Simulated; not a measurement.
**How well does each level of theory give the electronic dielectric constant ε∞ of cubic perovskite BaTiO₃ (cubic high-temperature phase)?**

Reference value: 5.4 (measured, temperature not stated, no zero-point or thermal correction; as tabulated in Ghosez et al. (1997), arXiv:cond-mat/9706294).

Q: Which of these levels comes closest to the reference?
A) PBE
B) r²SCAN
C) PBEsol
D) LDA

A: B, r²SCAN

```tsv
level (code)	value	cell (Å³/atom)	difference (%)
LDA	6.72 ± 0.02	12.18	+24
PBE	6.71 ± 0.02	12.99	+24
PBEsol	6.73 ± 0.02	12.51	+25
r²SCAN	6.04 ± 0.02	12.74	+11.9
```

Closest of the ranked levels: r²SCAN (+11.9 %). Once the reference is moved by up to 5.0 % (a margin picked here for doubts on the reference and the settings, and for temperature and zero-point motion) and values within 1.7 % count as equal, the farthest can be PBEsol (+25 %), LDA (+24 %) or PBE (+24 %). All 4 levels lie above the reference.

The reference isn't brought to a static lattice, while the calculations are for one, so the differences are not the levels' errors alone.  A ± on a computed value is a rough bar: the spread of its extrapolation, a floor set from checks against published values, or a statistical error. LDA, PBE, PBEsol, r²SCAN: the relaxation could not lower the start's symmetry, so the cell can be a saddle point above a distorted one. Each level is taken at its own relaxed cell. Cutoffs differ between the levels. The program's density-functional and Hartree–Fock values are scalar-relativistic unless marked +SOC, with PAW data made under PBE.

Differences are worked out from the printed values.
